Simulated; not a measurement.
In plane-wave PAW LDA, CdTe in the zinc blende structure (F-43m) relaxes to a = 6.409 Å. Cd has 4 nearest neighbours from 2.78 Å (tetrahedral); Te has 4 nearest neighbours from 2.78 Å (tetrahedral). Its formation energy from the elements is -0.36 eV/atom, with no fitted shifts.

The Kohn–Sham gap is 0.61 eV (direct). The valence maximum lies at Γ and the conduction minimum at Γ. The electron mass is 0.050 mₑ (isotropic).

An equation-of-state fit gives a bulk modulus of 46.2 GPa. The relaxed-ion elastic constants in GPa are C11 = 58.5, C12 = 40.0, C44 = 21.6. The elastic constants imply a Debye temperature near 166 K. Without the LO–TO term the highest mode at Γ lies at 148 cm^-1.

Measured, for comparison: gap (eV) 1.63 [direct; static lattice; as given in Anna Miglio, Véronique Brousseau-Couture, Emile Godbout et al., npj Computational Materials (2020), arXiv:2011.12765] against 0.61 (no spin–orbit coupling); a (Å) 6.480 [room temperature; as given in M J Lucero, T M Henderson, G E Scuseria, Journal of Physics Condensed Matter (2012), arXiv:1111.4515] against 6.409; B₀ (GPa) 43.7 [room temperature; as given in arXiv:2303.01780] against 46.2. The calculation is for a static lattice.

The LDA relaxation kept the symmetry of its start. The references are the lowest solids computed at this level, not always the standard phases. Spin–orbit coupling is left out wherever it is not named.

Potentials: the earlier of the program's two PAW sets. The files were generated under PBE; for other functionals the program regenerates the frozen cores, and for LDA and PBEsol the local potential too.
